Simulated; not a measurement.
# Al2HO (quartet): PBE, r2SCAN, PBE0, B3LYP, wB97M-V, B2PLYP over vertical spin and charge gaps, cc-pVTZ, part 2 of 3

Gaussian basis; cc-pVTZ, all electrons in the functionals, frozen cores in the correlation of double hybrids and RPA. Earlier steps stand in the parts before.

### Step 15. PBE0, charge 1, triplet

in.yaml

```yaml
crystal:
  periodic: [false, false, false]
  atoms:
    - {symbol: Al, position_ang: [0.000000, 0.000000, -2.818500]}
    - {symbol: Al, position_ang: [0.000000, 0.000000, -0.474100]}
    - {symbol: O, position_ang: [0.000000, 0.000000, 1.173400]}
    - {symbol: H, position_ang: [0.000000, 0.000000, 2.119200]}
basis:
  gaussian: {orbitals: cc-pVTZ}
total_charge: 1
magnetization: {spin_polarized: true, initial_magnetization: 2}
hamiltonian: {xc: {name: PBE0}}
output: {forces: true, orbitals: {seedname: orbitals}}
```

Started as:

```console
dft run in.yaml --threads 2 --pin off --events-out ev --progress --plain --max-ram 15360MiB --backend cuda --devices 0, --max-vram 18GiB
```

Log, cut to the lines that bear on the results:

```text
Functional definition: PBE0
  name "PBE0"
  cite "Adamo & Barone, J. Chem. Phys. 110, 6158 (1999) doi:10.1063/1.478522"
  cite "Perdew, Burke & Ernzerhof, Phys. Rev. Lett. 77, 3865 (1996) doi:10.1103/PhysRevLett.77.3865"
  parent pbe
[...]
797 factors; their error is unknown
[...]
mean field -15241.89866886 eV, -560.1294447508 hartree, gradient 2.1e-5 eV, S^2 2.006093; 1 other end points of the search recorded, 0 dependent functions left out
[...]
Total energy: -15241.89869972 eV, -560.1294458845 hartree
Atom 0 at     0.000000     0.000000    -2.818500 Å, force    -0.000000    -0.000000    -1.420803 eV/Å
Atom 1 at     0.000000     0.000000    -0.474100 Å, force     0.000000     0.000000     2.502162 eV/Å
Atom 2 at     0.000000     0.000000     1.173400 Å, force    -0.000000     0.000000    -1.401432 eV/Å
Atom 3 at     0.000000     0.000000     2.119200 Å, force    -0.000000    -0.000000     0.320073 eV/Å
Dipole moment:    -0.000000    -0.000000    -0.561964 e Å
```

It took 2.2 s on 1 × H100 (card shared with other runs) with 2 threads of AMD EPYC 7R13, shared host; peak host memory 0.8 GiB.

From the report: ⟨S²⟩ of the determinant 2.006 (pure triplet: 2.00).

From charge 0, quartet: +6.692 eV.

The fields below are evaluated on a grid from the run's orbitals.

Frontier orbitals at PBE0/cc-pVTZ (alpha spin), with the share of their density that lies nearest to each atom:

```csv
orbital,energy (eV),lies on
HOMO,-10.46,Al1 68 %; Al2 29 %
LUMO,-8.56,Al1 66 %; Al2 31 %
```

ELF in a plane through or near 4 of the atoms.

Ten even steps from ' ' (0.00) to '@' (0.98):
```
          ....::::::....                                
        ::==++++++====--::                              
      ::++##%%####******==                              
    ..++%%@@@@%%%%%%%%%%**..  ......                    
    ::**%%@@@@@@%%%%@@@@**....::--::..                  
  ..==%%@@@@@@%%%%@@@@@@**....==++==::..                
  --**@@@@##++==##@@@@##::  ::**##**==::..              
  ==##@@%%::    --@@@@--    ..##%%##****--..            
  ++%%@@**..++**..%%%%..##++..%%####%%@@##::            
  ++%%@@++::%%%%..####--%%%%..%%--==@@@@@@--            
  ++%%@@++::####..####--##%%..%%--==@@@@@@--            
  ++%%@@**..**##..%%%%..##++..%%####%%@@##::            
  ==##@@%%::....--@@@@--..  ..##%%##****==..            
  --**@@@@##++==##@@@@##::..::**##**==--..              
  ..==%%@@@@@@%%%%@@@@@@**....==++==::..                
    ::**%%@@@@@@%%%%@@@@**....::--::..                  
    ..++%%@@@@%%%%%%%%%%**..  ..::..                    
      ::++##%%%%##******==                              
        ::==++++++====--::                              
          ....::::::....                                
```
The map spans 10.8 Å across and 5.2 Å up, centred on the molecule. Atoms in the plane (x, y in Å): Al1 (-2.8, 0.0), Al2 (-0.5, 0.0), O3 (1.2, 0.0), H4 (2.1, 0.0).

On the surface of density 0.002 e/bohr³ the electrostatic potential runs from 3.69 V near O3 to 7.86 V near Al2.

The spin density lies nearest to Al1 70 %; Al2 28 %.

### Step 16. PBE0, charge 1, quintet

in.yaml: that of step 15 with these lines changed.

```diff
@@ -10,4 +10,4 @@
 total_charge: 1
-magnetization: {spin_polarized: true, initial_magnetization: 2}
+magnetization: {spin_polarized: true, initial_magnetization: 4}
 hamiltonian: {xc: {name: PBE0}}
-output: {forces: true, orbitals: {seedname: orbitals}}
+output: {orbitals: {seedname: orbitals}}
```

Same command.

Log, cut to the lines that bear on the results:

```text
Functional definition: PBE0
  name "PBE0"
  cite "Adamo & Barone, J. Chem. Phys. 110, 6158 (1999) doi:10.1063/1.478522"
  cite "Perdew, Burke & Ernzerhof, Phys. Rev. Lett. 77, 3865 (1996) doi:10.1103/PhysRevLett.77.3865"
  parent pbe
[...]
797 factors; their error is unknown
[...]
mean field -15237.38807473 eV, -559.9636834738 hartree, gradient 5.3e-6 eV, S^2 6.000595; 4 other end points of the search recorded, 0 dependent functions left out
reference -15237.38810611 eV, -559.9636846268 hartree; 19, 15 occupied and 93, 97 virtual orbitals, 797 factors
Total energy: -15237.38810611 eV, -559.9636846268 hartree
```

It took 2.6 s on 1 × H100 (card shared with other runs) with 2 threads of AMD EPYC 7R13, shared host; peak host memory 0.81 GiB.

From the report: ⟨S²⟩ of the determinant 6.001 (pure quintet: 6.00).

From charge 0, quartet: +11.203 eV.

### Step 17. B3LYP, charge 0, quartet

in.yaml: that of step 16 with these lines changed.

```diff
@@ -9,5 +9,3 @@
   gaussian: {orbitals: cc-pVTZ}
-total_charge: 1
-magnetization: {spin_polarized: true, initial_magnetization: 4}
-hamiltonian: {xc: {name: PBE0}}
-output: {orbitals: {seedname: orbitals}}
+magnetization: {spin_polarized: true, initial_magnetization: 3}
+hamiltonian: {xc: {name: B3LYP}}
```

Launched as before.

Log, cut to the lines that bear on the results:

```text
Functional definition: B3LYP
  name "B3LYP"
  cite "Stephens, Devlin, Chabalowski & Frisch, J. Phys. Chem. 98, 11623 (1994) doi:10.1021/j100096a001"
  cite "Becke, Phys. Rev. A 38, 3098 (1988) doi:10.1103/PhysRevA.38.3098"
  cite "Lee, Yang & Parr, Phys. Rev. B 37, 785 (1988) doi:10.1103/PhysRevB.37.785"
  cite "Vosko, Wilk & Nusair, Can. J. Phys. 58, 1200 (1980) doi:10.1139/p80-159"
[...]
797 factors; their error is unknown
[...]
mean field -15257.80119942 eV, -560.7138519695 hartree, gradient 2.4e-5 eV, S^2 3.752652; 0 other end points of the search recorded, 0 dependent functions left out
reference -15257.80140191 eV, -560.7138594109 hartree; 19, 16 occupied and 93, 96 virtual orbitals, 797 factors
Total energy: -15257.80140191 eV, -560.7138594109 hartree
```

Wall time 2.8 s (1 × H100 (card shared with other runs) with 2 threads of AMD EPYC 7R13, shared host); peak host memory 0.79 GiB.

From the report: ⟨S²⟩ of the determinant 3.753 (pure quartet: 3.75).

### Step 18. B3LYP, charge 0, doublet

in.yaml: that of step 17 with these lines changed.

```diff
@@ -9,3 +9,3 @@
   gaussian: {orbitals: cc-pVTZ}
-magnetization: {spin_polarized: true, initial_magnetization: 3}
+magnetization: {spin_polarized: true, initial_magnetization: 1}
 hamiltonian: {xc: {name: B3LYP}}
```

The command is unchanged.

Log, cut to the lines that bear on the results:

```text
Functional definition: B3LYP
  name "B3LYP"
  cite "Stephens, Devlin, Chabalowski & Frisch, J. Phys. Chem. 98, 11623 (1994) doi:10.1021/j100096a001"
  cite "Becke, Phys. Rev. A 38, 3098 (1988) doi:10.1103/PhysRevA.38.3098"
  cite "Lee, Yang & Parr, Phys. Rev. B 37, 785 (1988) doi:10.1103/PhysRevB.37.785"
  cite "Vosko, Wilk & Nusair, Can. J. Phys. 58, 1200 (1980) doi:10.1139/p80-159"
[...]
797 factors; their error is unknown
[...]
mean field -15258.70198955 eV, -560.7469553963 hartree, gradient 8.3e-6 eV, S^2 0.754829; 2 other end points of the search recorded, 0 dependent functions left out
reference -15258.70219424 eV, -560.7469629186 hartree; 18, 17 occupied and 94, 95 virtual orbitals, 797 factors
Total energy: -15258.70219424 eV, -560.7469629186 hartree
```

It took 1.8 s on 1 × H100 (card shared with other runs) with 2 threads of AMD EPYC 7R13, shared host; peak host memory 0.79 GiB.

From the report: ⟨S²⟩ of the determinant 0.755 (pure doublet: 0.75).

From charge 0, quartet: -0.901 eV.

### Step 19. B3LYP, charge 0, sextet

in.yaml: that of step 18 with these lines changed.

```diff
@@ -9,3 +9,3 @@
   gaussian: {orbitals: cc-pVTZ}
-magnetization: {spin_polarized: true, initial_magnetization: 1}
+magnetization: {spin_polarized: true, initial_magnetization: 5}
 hamiltonian: {xc: {name: B3LYP}}
```

Launched as before.

Log, cut to the lines that bear on the results:

```text
Functional definition: B3LYP
  name "B3LYP"
  cite "Stephens, Devlin, Chabalowski & Frisch, J. Phys. Chem. 98, 11623 (1994) doi:10.1021/j100096a001"
  cite "Becke, Phys. Rev. A 38, 3098 (1988) doi:10.1103/PhysRevA.38.3098"
  cite "Lee, Yang & Parr, Phys. Rev. B 37, 785 (1988) doi:10.1103/PhysRevB.37.785"
  cite "Vosko, Wilk & Nusair, Can. J. Phys. 58, 1200 (1980) doi:10.1139/p80-159"
[...]
797 factors; their error is unknown
[...]
mean field -15251.25295331 eV, -560.4732083638 hartree, gradient 1.3e-5 eV, S^2 8.751471; 9 other end points of the search recorded, 0 dependent functions left out
reference -15251.25318217 eV, -560.4732167739 hartree; 20, 15 occupied and 92, 97 virtual orbitals, 797 factors
Total energy: -15251.25318217 eV, -560.4732167739 hartree
```

Run time: 5.5 s. Hardware: 1 × H100 (card shared with other runs) with 2 threads of AMD EPYC 7R13, shared host; peak host memory 0.81 GiB.

From the report: ⟨S²⟩ of the determinant 8.751 (pure sextet: 8.75).

From charge 0, quartet: +6.548 eV.

### Step 20. B3LYP, charge 1, triplet

in.yaml: that of step 19 with these lines changed.

```diff
@@ -9,3 +9,4 @@
   gaussian: {orbitals: cc-pVTZ}
-magnetization: {spin_polarized: true, initial_magnetization: 5}
+total_charge: 1
+magnetization: {spin_polarized: true, initial_magnetization: 2}
 hamiltonian: {xc: {name: B3LYP}}
```

Launched as before.

Log, cut to the lines that bear on the results:

```text
Functional definition: B3LYP
  name "B3LYP"
  cite "Stephens, Devlin, Chabalowski & Frisch, J. Phys. Chem. 98, 11623 (1994) doi:10.1021/j100096a001"
  cite "Becke, Phys. Rev. A 38, 3098 (1988) doi:10.1103/PhysRevA.38.3098"
  cite "Lee, Yang & Parr, Phys. Rev. B 37, 785 (1988) doi:10.1103/PhysRevB.37.785"
  cite "Vosko, Wilk & Nusair, Can. J. Phys. 58, 1200 (1980) doi:10.1139/p80-159"
[...]
797 factors; their error is unknown
[...]
mean field -15251.28877157 eV, -560.4745246604 hartree, gradient 7.4e-5 eV, S^2 2.004035; 1 other end points of the search recorded, 0 dependent functions left out
reference -15251.28898256 eV, -560.4745324143 hartree; 18, 16 occupied and 94, 96 virtual orbitals, 797 factors
Total energy: -15251.28898256 eV, -560.4745324143 hartree
```

It took 1.8 s on 1 × H100 (card shared with other runs) with 2 threads of AMD EPYC 7R13, shared host; peak host memory 0.79 GiB.

From the report: ⟨S²⟩ of the determinant 2.004 (pure triplet: 2.00).

From charge 0, quartet: +6.512 eV.

### Step 21. B3LYP, charge 1, quintet

in.yaml: that of step 20 with these lines changed.

```diff
@@ -10,3 +10,3 @@
 total_charge: 1
-magnetization: {spin_polarized: true, initial_magnetization: 2}
+magnetization: {spin_polarized: true, initial_magnetization: 4}
 hamiltonian: {xc: {name: B3LYP}}
```

The command is unchanged.

Log, cut to the lines that bear on the results:

```text
Functional definition: B3LYP
  name "B3LYP"
  cite "Stephens, Devlin, Chabalowski & Frisch, J. Phys. Chem. 98, 11623 (1994) doi:10.1021/j100096a001"
  cite "Becke, Phys. Rev. A 38, 3098 (1988) doi:10.1103/PhysRevA.38.3098"
  cite "Lee, Yang & Parr, Phys. Rev. B 37, 785 (1988) doi:10.1103/PhysRevB.37.785"
  cite "Vosko, Wilk & Nusair, Can. J. Phys. 58, 1200 (1980) doi:10.1139/p80-159"
[...]
797 factors; their error is unknown
[...]
mean field -15246.43802212 eV, -560.2962629061 hartree, gradient 1.0e-5 eV, S^2 6.002839; 9 other end points of the search recorded, 0 dependent functions left out
reference -15246.43823243 eV, -560.2962706349 hartree; 19, 15 occupied and 93, 97 virtual orbitals, 797 factors
Total energy: -15246.43823243 eV, -560.2962706349 hartree
```

Wall time 3.6 s (1 × H100 (card shared with other runs) with 2 threads of AMD EPYC 7R13, shared host); peak host memory 0.8 GiB.

From the report: ⟨S²⟩ of the determinant 6.003 (pure quintet: 6.00).

From charge 0, quartet: +11.363 eV.

### Step 22. wB97M-V, charge 0, quartet

in.yaml: that of step 21 with these lines changed.

```diff
@@ -9,4 +9,4 @@
   gaussian: {orbitals: cc-pVTZ}
-total_charge: 1
-magnetization: {spin_polarized: true, initial_magnetization: 4}
-hamiltonian: {xc: {name: B3LYP}}
+magnetization: {spin_polarized: true, initial_magnetization: 3}
+hamiltonian: {xc: {name: wB97M-V}}
+output: {forces: true, orbitals: {seedname: orbitals}}
```

The command is unchanged.

Log:

```text
Functional definition: wB97M-V
  name "wB97M-V"
  cite "Mardirossian & Head-Gordon, J. Chem. Phys. 144, 214110 (2016) doi:10.1063/1.4952647"
  cite "Becke, J. Chem. Phys. 107, 8554 (1997) doi:10.1063/1.475007"
  cite "Vydrov & Van Voorhis, J. Chem. Phys. 133, 244103 (2010) doi:10.1063/1.3521275"
  # Of w^i u^j: cxij and so on, Table III.
  parameter omega = 0.3/bohr
  parameter cx = 0.15
  parameter cx01 = 1.007
  parameter cx10 = 0.259
  parameter css00 = 0.443
  parameter css04 = -1.437
  parameter css10 = -4.535
  parameter css20 = -3.390
  parameter css43 = 4.278
  parameter cos00 = 1.000
  parameter cos10 = 1.358
  parameter cos20 = 2.924
  parameter cos21 = -8.812
  parameter cos60 = -1.390
  parameter cos61 = 9.142
  parameter b = 6.0
  parameter c = 0.01
  gx(w, u) = 1 - cx + cx01*u + cx10*w
  gss(w, u) = css00 + css04*u^4 + css10*w + css20*w^2 + css43*w^4*u^3
  gos(w, u) = cos00 + cos10*w + (cos20 + cos21*u)*w^2 + (cos60 + cos61*u)*w^6
  exchange = spin_sum(e_x_unif_sr(omega)*gx(b97_w, b97_u_x)) + cx*exact_x_sr(omega) + exact_x_lr(omega)
  correlation = spin_sum(e_c_pw_mod_same_spin*gss(b97_w, b97_u_same))
      + integral(e_c_pw_mod_opposite_spin*gos(b97_w_opposite, b97_u_opposite)) + vv10(b, c)
773 factors; their error is unknown
174 factors; integrals over basis functions are off by at most 6.8e-5 eV
mean field evaluation 1: about -15249.9171 eV, gradient 3.8e1 eV
mean field evaluation 2: about -15246.3494 eV, gradient 5.1e1 eV
mean field evaluation 4: about -15255.0924 eV, gradient 1.0e0 eV
mean field evaluation 8: about -15255.1203 eV, gradient 9.1e-2 eV
mean field evaluation 16: about -15255.1364 eV, gradient 3.8e-4 eV
mean field -15255.13642148 eV, -560.6159231864 hartree, gradient 5.2e-5 eV, S^2 3.752857; 0 other end points of the search recorded, 0 dependent functions left out
the calculation of the forces begins
reference -15255.13645936 eV, -560.6159245786 hartree; 19, 16 occupied and 93, 96 virtual orbitals, 773 factors
Total energy: -15255.13645936 eV, -560.6159245786 hartree
Atom 0 at     0.000000     0.000000    -2.818500 Å, force    -0.000000     0.000000     0.035743 eV/Å
Atom 1 at     0.000000     0.000000    -0.474100 Å, force    -0.000000    -0.000000    -0.400338 eV/Å
Atom 2 at     0.000000     0.000000     1.173400 Å, force     0.000000    -0.000000     0.306016 eV/Å
Atom 3 at     0.000000     0.000000     2.119200 Å, force    -0.000000     0.000000     0.058579 eV/Å
Dipole moment:    -0.000000     0.000000     0.365425 e Å
```

Run time: 10 s. Hardware: 1 × H100 (card shared with other runs) with 2 threads of AMD EPYC 7R13, shared host; peak host memory 0.88 GiB.

From the report: ⟨S²⟩ of the determinant 3.753 (pure quartet: 3.75).

### Step 23. wB97M-V, charge 0, doublet

in.yaml: that of step 22 with these lines changed.

```diff
@@ -9,4 +9,4 @@
   gaussian: {orbitals: cc-pVTZ}
-magnetization: {spin_polarized: true, initial_magnetization: 3}
+magnetization: {spin_polarized: true, initial_magnetization: 1}
 hamiltonian: {xc: {name: wB97M-V}}
-output: {forces: true, orbitals: {seedname: orbitals}}
+output: {orbitals: {seedname: orbitals}}
```

The command is unchanged.

Log, cut to the lines that bear on the results:

```text
Functional definition: wB97M-V
  name "wB97M-V"
  cite "Mardirossian & Head-Gordon, J. Chem. Phys. 144, 214110 (2016) doi:10.1063/1.4952647"
  cite "Becke, J. Chem. Phys. 107, 8554 (1997) doi:10.1063/1.475007"
  cite "Vydrov & Van Voorhis, J. Chem. Phys. 133, 244103 (2010) doi:10.1063/1.3521275"
  # Of w^i u^j: cxij and so on, Table III.
[...]
  gx(w, u) = 1 - cx + cx01*u + cx10*w
[...]
      + integral(e_c_pw_mod_opposite_spin*gos(b97_w_opposite, b97_u_opposite)) + vv10(b, c)
773 factors; their error is unknown
174 factors; integrals over basis functions are off by at most 6.8e-5 eV
[...]
mean field -15256.11259939 eV, -560.6517970630 hartree, gradient 5.5e-5 eV, S^2 0.751120; 1 other end points of the search recorded, 0 dependent functions left out
reference -15256.11263846 eV, -560.6517984990 hartree; 18, 17 occupied and 94, 95 virtual orbitals, 773 factors
Total energy: -15256.11263846 eV, -560.6517984990 hartree
```

It took 3.8 s on 1 × H100 (card shared with other runs) with 2 threads of AMD EPYC 7R13, shared host; peak host memory 0.87 GiB.

From the report: ⟨S²⟩ of the determinant 0.751 (pure doublet: 0.75).

From charge 0, quartet: -0.976 eV.

### Step 24. wB97M-V, charge 0, sextet

in.yaml: that of step 23 with these lines changed.

```diff
@@ -9,4 +9,4 @@
   gaussian: {orbitals: cc-pVTZ}
-magnetization: {spin_polarized: true, initial_magnetization: 1}
+magnetization: {spin_polarized: true, initial_magnetization: 5}
 hamiltonian: {xc: {name: wB97M-V}}
-output: {orbitals: {seedname: orbitals}}
+output: {forces: true, orbitals: {seedname: orbitals}}
```

The command is unchanged.

Log:

```text
Functional definition: wB97M-V
  name "wB97M-V"
  cite "Mardirossian & Head-Gordon, J. Chem. Phys. 144, 214110 (2016) doi:10.1063/1.4952647"
  cite "Becke, J. Chem. Phys. 107, 8554 (1997) doi:10.1063/1.475007"
  cite "Vydrov & Van Voorhis, J. Chem. Phys. 133, 244103 (2010) doi:10.1063/1.3521275"
  # Of w^i u^j: cxij and so on, Table III.
  parameter omega = 0.3/bohr
  parameter cx = 0.15
  parameter cx01 = 1.007
  parameter cx10 = 0.259
  parameter css00 = 0.443
  parameter css04 = -1.437
  parameter css10 = -4.535
  parameter css20 = -3.390
  parameter css43 = 4.278
  parameter cos00 = 1.000
  parameter cos10 = 1.358
  parameter cos20 = 2.924
  parameter cos21 = -8.812
  parameter cos60 = -1.390
  parameter cos61 = 9.142
  parameter b = 6.0
  parameter c = 0.01
  gx(w, u) = 1 - cx + cx01*u + cx10*w
  gss(w, u) = css00 + css04*u^4 + css10*w + css20*w^2 + css43*w^4*u^3
  gos(w, u) = cos00 + cos10*w + (cos20 + cos21*u)*w^2 + (cos60 + cos61*u)*w^6
  exchange = spin_sum(e_x_unif_sr(omega)*gx(b97_w, b97_u_x)) + cx*exact_x_sr(omega) + exact_x_lr(omega)
  correlation = spin_sum(e_c_pw_mod_same_spin*gss(b97_w, b97_u_same))
      + integral(e_c_pw_mod_opposite_spin*gos(b97_w_opposite, b97_u_opposite)) + vv10(b, c)
773 factors; their error is unknown
174 factors; integrals over basis functions are off by at most 6.8e-5 eV
mean field evaluation 1: about -15246.7246 eV, gradient 1.4e1 eV
mean field evaluation 2: about -15247.2992 eV, gradient 8.1e0 eV
mean field evaluation 4: about -15247.5396 eV, gradient 5.0e-1 eV
mean field evaluation 8: about -15247.5481 eV, gradient 7.9e-2 eV
mean field evaluation 16: about -15247.5631 eV, gradient 1.8e-3 eV
mean field evaluation 32: about -15248.4245 eV, gradient 6.4e-1 eV
mean field -15248.43630753 eV, -560.3696985402 hartree, gradient 3.8e-6 eV, S^2 8.750790; 5 other end points of the search recorded, 0 dependent functions left out
the calculation of the forces begins
reference -15248.43634494 eV, -560.3696999152 hartree; 20, 15 occupied and 92, 97 virtual orbitals, 773 factors
Total energy: -15248.43634494 eV, -560.3696999152 hartree
Atom 0 at     0.000000     0.000000    -2.818500 Å, force    -0.000000     0.000000    -3.237693 eV/Å
Atom 1 at     0.000000     0.000000    -0.474100 Å, force     0.000000    -0.000000     2.300411 eV/Å
Atom 2 at     0.000000     0.000000     1.173400 Å, force     0.000000     0.000000     0.461626 eV/Å
Atom 3 at     0.000000     0.000000     2.119200 Å, force    -0.000000    -0.000000     0.475656 eV/Å
Dipole moment:    -0.000000    -0.000000    -0.031039 e Å
```

Run time: 4.7 s. Hardware: 1 × H100 (card shared with other runs) with 2 threads of AMD EPYC 7R13, shared host; peak host memory 0.9 GiB.

From the report: ⟨S²⟩ of the determinant 8.751 (pure sextet: 8.75).

From charge 0, quartet: +6.700 eV.

[end of part 2 of 3]
